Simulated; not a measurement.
# Al₂H₂ (triplet): one geometry, many settings at scale of all distances = 1.305

Aim: run Al₂H₂ (triplet) at one geometry under a spread of methods and options, and see what each costs and gives.

Computed with an electronic-structure code, Gaussian basis. Level: the settings change from run to run.

15 further runs of the same task are left out: 13 that didn't finish, 2 set aside as unsound or not needed.

**1. The system**

The geometry derives from a PBE0/def2-TZVP stationary point (not a proven minimum). All distances are scaled together.

4 atoms, charge 0, spin multiplicity 3.

Atoms are counted from 1 here; the program's logs count them from 0.

No contacts short enough for the rule that draws bonds.

**2. BCCD(T) on ROHF/6-31++G****

File in.yaml:

```yaml
crystal:
  periodic: [false, false, false]
  atoms:
    - {symbol: Al, position_ang: [0.000000, 0.000000, 1.500758]}
    - {symbol: Al, position_ang: [0.000000, 0.000000, -1.500758]}
    - {symbol: H, position_ang: [0.000000, 0.000000, 3.555536]}
    - {symbol: H, position_ang: [0.000000, 0.000000, -3.555536]}
basis:
  gaussian: {orbitals: "6-31++G**", fitting: {mean_field: def2-universal-jkfit}}
magnetization: {spin_polarized: false, initial_magnetization: 2}
correlation: {method: bccd_t, electrons: valence, diis_vectors: 2}
scf: {lower_state_search: off}
```

Command:

```sh
$ dft run in.yaml --threads 1 --pin off --events-out ev --progress --plain --max-ram 2393MiB
```

Standard output, cut to the lines that bear on the results:

```text
Functional definition: HF
  name "HF"
  cite "Fock, Z. Phys. 61, 126 (1930) doi:10.1007/BF01340294"
  parent pbe
[...]
292 factors; integrals over basis functions are off by at most 4.1e-1 eV
[...]
mean field -13191.74815194 eV, -484.7878028959 hartree, gradient 9.1e-7 eV, S^2 2.000000; 0 other end points of the search recorded, 0 dependent functions left out
10 core orbitals not correlated: weight in the atoms' cores, before any rotation towards them, 1.000 or more for the frozen orbitals, at most 0.000 for the correlated occupied ones
reference -13191.74815194 eV, -484.7878028959 hartree; 5, 3 occupied and 43, 45 virtual orbitals, 292 factors
second order -2.78742505 eV of doubles, -0.10024420 eV of singles
cycle   1  -3.51340369 eV  change   -6.2e-1 eV  update   1.0e-1
[...]
cycle  18  -3.88930532 eV  change   -5.2e-6 eV  update   6.8e-6
perturbative correction -0.17614267 eV, -0.0064731238 hartree
Total energy: -13195.81359993 eV, -484.9372053539 hartree
Checks for a lower state left out: stability, starts, cluster_reference, orbital_swaps, neighbouring_geometries, increment
```

It took 1.5 s on 1 thread of Arm Neoverse V1, shared host.

From the report: correlation -4.0654 eV; largest double amplitude 0.11.

**3. BCCD(T) on UHF/6-31G**

File in.yaml:

```yaml
crystal:
  periodic: [false, false, false]
  atoms:
    - {symbol: Al, position_ang: [0.000000, 0.000000, 1.500758]}
    - {symbol: Al, position_ang: [0.000000, 0.000000, -1.500758]}
    - {symbol: H, position_ang: [0.000000, 0.000000, 3.555536]}
    - {symbol: H, position_ang: [0.000000, 0.000000, -3.555536]}
basis:
  gaussian: {orbitals: 6-31G}
magnetization: {spin_polarized: true, initial_magnetization: 2}
correlation: {method: bccd_t, electrons: valence, diis_vectors: 1}
```

The command is unchanged.

Standard output, cut to the lines that bear on the results:

```text
Functional definition: HF
  name "HF"
  cite "Fock, Z. Phys. 61, 126 (1930) doi:10.1007/BF01340294"
  parent pbe
[...]
340 factors; integrals over basis functions are off by at most 1.2e-4 eV
[...]
mean field -13191.64408949 eV, -484.7839786714 hartree, gradient 3.5e-6 eV, S^2 2.157676; 17 other end points of the search recorded, 0 dependent functions left out
determinant -13191.64408949 eV, -484.7839786714 hartree, with singles and doubles -13194.26336772 eV, -484.8802353707 hartree
determinant -13191.64084364 eV, -484.7838593884 hartree, with singles and doubles -13194.26435134 eV, -484.8802715183 hartree
determinant -13190.42116012 eV, -484.7390368458 hartree, with singles and doubles -13193.49221832 eV, -484.8518961529 hartree
determinant -13189.90877564 eV, -484.7202070636 hartree, with singles and doubles -13192.78708121 eV, -484.8259828423 hartree
[...]
determinant -13189.07881635 eV, -484.6897066222 hartree, with singles and doubles -13191.71615435 eV, -484.7866270059 hartree
determinant -13191.64408949 eV, -484.7839786714 hartree, with singles and doubles -13194.26099392 eV, -484.8801481353 hartree
determinant -13191.64084364 eV, -484.7838593884 hartree, with singles and doubles -13194.26297930 eV, -484.8802210968 hartree
10 core orbitals not correlated: weight in the atoms' cores, before any rotation towards them, 1.000 or more for the frozen orbitals, at most 0.000 for the correlated occupied ones
reference -13191.64084364 eV, -484.7838593884 hartree; 5, 3 occupied and 15, 17 virtual orbitals, 340 factors
second order -1.58971463 eV of doubles, -0.00000000 eV of singles
cycle   1  -2.62350384 eV  change   -1.4e-3 eV  update   1.1e-2
[...]
cycle  15  -2.61326044 eV  change    8.7e-7 eV  update   5.8e-6
perturbative correction -0.09790212 eV, -0.0035978365 hartree
Total energy: -13194.35200620 eV, -484.8834927747 hartree
```

Run time: 2.6 s. Hardware: 1 thread of Arm Neoverse V1, shared host.

From the report: ⟨S²⟩ of the determinant 2.163 (pure triplet: 2.00); correlation -2.7112 eV; largest double amplitude 0.13.

**4. CCSD(T) on ROHF/6-31G**

Changes to in.yaml since step 3:

```diff
@@ -9,3 +9,4 @@
   gaussian: {orbitals: 6-31G}
-magnetization: {spin_polarized: true, initial_magnetization: 2}
-correlation: {method: bccd_t, electrons: valence, diis_vectors: 1}
+magnetization: {spin_polarized: false, initial_magnetization: 2}
+correlation: {method: ccsd_t, electrons: all}
+accuracy: high
```

Same command.

Standard output, cut to the lines that bear on the results:

```text
Functional definition: HF
  name "HF"
  cite "Fock, Z. Phys. 61, 126 (1930) doi:10.1007/BF01340294"
  parent pbe
[...]
623 factors; integrals over basis functions are off by at most 2.9e-9 eV
[...]
mean field -13191.32306367 eV, -484.7721811900 hartree, gradient 2.8e-8 eV, S^2 2.000000; 17 other end points of the search recorded, 0 dependent functions left out
[...]
determinant -13191.32306367 eV, -484.7721811900 hartree, with singles and doubles -13194.41194304 eV, -484.8856954131 hartree
determinant -13191.29924808 eV, -484.7713059831 hartree, with singles and doubles -13194.41871899 eV, -484.8859444247 hartree
determinant -13190.06281313 eV, -484.7258678367 hartree, with singles and doubles -13193.64798895 eV, -484.8576206181 hartree
determinant -13189.97661040 eV, -484.7226999448 hartree, with singles and doubles -13193.63464821 eV, -484.8571303548 hartree
[...]
determinant -13188.22104606 eV, -484.6581841454 hartree, with singles and doubles -13191.60236309 eV, -484.7824452543 hartree
determinant -13188.07724710 eV, -484.6528996310 hartree, with singles and doubles -13192.20995125 eV, -484.8047737075 hartree
determinant -13187.83194522 eV, -484.6438849535 hartree, with singles and doubles -13192.42087153 eV, -484.8125248846 hartree
determinant -13191.32306367 eV, -484.7721811900 hartree, with singles and doubles -13194.41254966 eV, -484.8857177059 hartree
determinant -13191.29924808 eV, -484.7713059831 hartree, with singles and doubles -13194.41698307 eV, -484.8858806307 hartree
[...]
reference -13191.29924808 eV, -484.7713059831 hartree; 15, 13 occupied and 15, 17 virtual orbitals, 623 factors
second order -2.03437703 eV of doubles, -0.08069198 eV of singles
cycle   1  -3.11773369 eV  change    1.3e-6 eV  update   1.5e-6
[...]
cycle  12  -3.11773258 eV  change   -1.8e-9 eV  update   1.3e-9
perturbative correction -0.11571152 eV, -0.0042523199 hartree
Total energy: -13194.53269218 eV, -484.8901328621 hartree
```

Wall time 9.5 s (1 thread of Arm Neoverse V1, shared host).

From the report: correlation -3.2334 eV; T1 0.024; largest double amplitude 0.14.

**5. NEVPT4(SD)(4,4)/6-31G**

Changes to in.yaml since step 4:

```diff
@@ -10,3 +10,3 @@
 magnetization: {spin_polarized: false, initial_magnetization: 2}
-correlation: {method: ccsd_t, electrons: all}
+correlation: {method: fic_nevpt4_sd, electrons: outside_noble_gas, active_space: {window: {electrons: 4, orbitals: 4}, states: [{multiplicity: 3, weights: [0.5, 1, 0.5]}, {multiplicity: 5, weights: [1]}], root: 0}}
 accuracy: high
```

The command is unchanged.

Standard output, cut to the lines that bear on the results:

```text
Functional definition: HF
  name "HF"
  cite "Fock, Z. Phys. 61, 126 (1930) doi:10.1007/BF01340294"
  parent pbe
[...]
623 factors; integrals over basis functions are off by at most 2.9e-9 eV
[...]
mean field -13191.32306367 eV, -484.7721811900 hartree, gradient 2.8e-8 eV, S^2 2.000000; 8 other end points of the search recorded, 0 dependent functions left out
[...]
reference -13191.29924808 eV, -484.7713059831 hartree; 15, 13 occupied and 15, 17 virtual orbitals, 623 factors
state -13191.34545113 eV, -484.7730039138 hartree
state -13191.34545113 eV, -484.7730039138 hartree
state -13190.49926365 eV, -484.7419070977 hartree
state -13191.34545113 eV, -484.7730039138 hartree; corrected -13193.98432725 eV, -484.8699808228 hartree
state -13191.34545113 eV, -484.7730039138 hartree; corrected -13193.98432725 eV, -484.8699808228 hartree
state -13190.49926365 eV, -484.7419070977 hartree; corrected -13193.22190727 eV, -484.8419624050 hartree
state -13189.21059317 eV, -484.6945493311 hartree
state -13189.21059317 eV, -484.6945493311 hartree; corrected -13191.79487227 eV, -484.7895198364 hartree
an earlier search ended where averaged states of different weights were degenerate, so these states were given the mean of their weights and the orbitals were optimised with it
Total energy: -13193.98432725 eV, -484.8699808228 hartree
```

Run time: 3 s. Hardware: 1 thread of Arm Neoverse V1, shared host.

From the report: 16 determinants; active occupations (of the averaged states) 1.60, 0.89, 0.76, 0.76.

**6. CCSD(T) on ROHF/def2-SVPD**

File in.yaml:

```yaml
crystal:
  periodic: [false, false, false]
  atoms:
    - {symbol: Al, position_ang: [0.000000, 0.000000, 1.500758]}
    - {symbol: Al, position_ang: [0.000000, 0.000000, -1.500758]}
    - {symbol: H, position_ang: [0.000000, 0.000000, 3.555536]}
    - {symbol: H, position_ang: [0.000000, 0.000000, -3.555536]}
basis:
  gaussian: {orbitals: def2-SVPD}
magnetization: {spin_polarized: false, initial_magnetization: 2}
correlation: {method: ccsd_t, electrons: outside_noble_gas}
```

The command is unchanged.

Standard output, cut to the lines that bear on the results:

```text
Functional definition: HF
  name "HF"
  cite "Fock, Z. Phys. 61, 126 (1930) doi:10.1007/BF01340294"
  parent pbe
[...]
582 factors; integrals over basis functions are off by at most 1.2e-3 eV
[...]
mean field -13188.26524554 eV, -484.6598084464 hartree, gradient 1.8e-6 eV, S^2 2.000000; 18 other end points of the search recorded, 0 dependent functions left out
[...]
determinant -13188.26524554 eV, -484.6598084464 hartree, with singles and doubles -13192.50922873 eV, -484.8157719521 hartree
determinant -13188.25329851 eV, -484.6593694011 hartree, with singles and doubles -13192.52236872 eV, -484.8162548376 hartree
determinant -13187.02587334 eV, -484.6142623581 hartree, with singles and doubles -13191.54593039 eV, -484.7803713910 hartree
determinant -13187.01260259 eV, -484.6137746670 hartree, with singles and doubles -13191.55102412 eV, -484.7805585819 hartree
[...]
determinant -13184.91414218 eV, -484.5366576692 hartree, with singles and doubles -13189.47592009 eV, -484.7042999154 hartree
determinant -13184.76961738 eV, -484.5313464809 hartree, with singles and doubles -13190.26858161 eV, -484.7334296889 hartree
determinant -13188.26524554 eV, -484.6598084464 hartree, with singles and doubles -13192.47340006 eV, -484.8144552726 hartree
determinant -13188.25329851 eV, -484.6593694011 hartree, with singles and doubles -13192.47839814 eV, -484.8146389486 hartree
10 core orbitals not correlated: weight in the atoms' cores, before any rotation towards them, 1.000 or more for the frozen orbitals, at most 0.000 for the correlated occupied ones
reference -13188.25329851 eV, -484.6593694011 hartree; 5, 3 occupied and 49, 51 virtual orbitals, 582 factors
second order -3.07356475 eV of doubles, -0.10528332 eV of singles
cycle   1  -4.22510009 eV  change   -4.6e-7 eV  update   1.5e-6
perturbative correction -0.20031562 eV, -0.0073614633 hartree
Total energy: -13192.67871422 eV, -484.8220004286 hartree
```

It took 13 s on 1 thread of Arm Neoverse V1, shared host.

From the report: correlation -4.4254 eV; T1 0.046; largest double amplitude 0.12.

**7. BCCD(T)/6-31G**

Changes to in.yaml since step 6:

```diff
@@ -8,4 +8,5 @@
 basis:
-  gaussian: {orbitals: def2-SVPD}
-magnetization: {spin_polarized: false, initial_magnetization: 2}
-correlation: {method: ccsd_t, electrons: outside_noble_gas}
+  gaussian: {orbitals: 6-31G}
+magnetization: {spin_polarized: true, initial_magnetization: 2}
+hamiltonian: {xc: {name: r2SCAN}}
+correlation: {method: bccd_t, electrons: outside_noble_gas}
```

The command is unchanged.

Standard output, cut to the lines that bear on the results:

```text
Functional definition: r2SCAN
  name "r2SCAN"
  cite "Furness, Kaplan, Ning, Perdew & Sun, J. Phys. Chem. Lett. 11, 8208 (2020) doi:10.1021/acs.jpclett.0c02405"
  cite "Furness, Kaplan, Ning, Perdew & Sun, J. Phys. Chem. Lett. 11, 9248 (2020) doi:10.1021/acs.jpclett.0c03077"
  parent r2scan
[...]
340 factors; integrals over basis functions are off by at most 1.2e-4 eV
[...]
mean field -13218.87007384 eV, -485.7845151418 hartree, gradient 1.9e-6 eV, S^2 2.025917; 10 other end points of the search recorded, 0 dependent functions left out
10 core orbitals not correlated: weight in the atoms' cores, before any rotation towards them, 1.000 or more for the frozen orbitals, at most 0.000 for the correlated occupied ones
reference -13191.28628049 eV, -484.7708294330 hartree; 5, 3 occupied and 15, 17 virtual orbitals, 340 factors
second order -1.89518267 eV of doubles, -0.17964586 eV of singles
cycle   1  -2.55118790 eV  change   -4.8e-1 eV  update   9.0e-2
[...]
cycle  12  -2.91290565 eV  change   -7.5e-6 eV  update   5.5e-6
perturbative correction -0.09827764 eV, -0.0036116368 hartree
Total energy: -13194.29746378 eV, -484.8814883779 hartree
```

Wall time 14 s (1 thread of Arm Neoverse V1, shared host).

From the report: ⟨S²⟩ of the determinant 2.026 (pure triplet: 2.00); correlation -3.0112 eV; largest double amplitude 0.13.

**8. All runs side by side**

Where basis and cores are those of an earlier FCI/6-31G run (-13194.4132 eV), and the state is the same kind, the miss against it is given.

```
                                            level         correlated  functions  energy (eV)  from FCI (meV)   time
                        BCCD(T) on ROHF/6-31++G**            valence         58  -13195.8136                  1.5 s
                             BCCD(T) on UHF/6-31G            valence         30  -13194.3520            61.2  2.6 s
                            CCSD(T) on ROHF/6-31G                all         30  -13194.5327                  9.5 s
NEVPT4(SD)(4,4)/6-31G (lowest root of an average)  outside noble gas         30  -13193.9843                    3 s
                        CCSD(T) on ROHF/def2-SVPD  outside noble gas         64  -13192.6787                   13 s
               BCCD(T)/6-31G (on r2SCAN orbitals)  outside noble gas         30  -13194.2975           115.8   14 s
```

**9. Summary of results**

```
quantity                                     value
    runs                                         6
quickest          BCCD(T) on ROHF/6-31++G**, 1.5 s
 slowest  BCCD(T)/6-31G (on r2SCAN orbitals), 14 s
```

Total energies in different bases, with other cores or another treatment of relativity can't be set against each other. BCCD(T)/6-31G (on r2SCAN orbitals) took 9 times as long as BCCD(T) on ROHF/6-31++G**; the jobs differ in more than the method. Among the correlated runs with a miss given, it spans +61 to +116 meV. Cores frozen from Kohn-Sham orbitals shift the total energy.
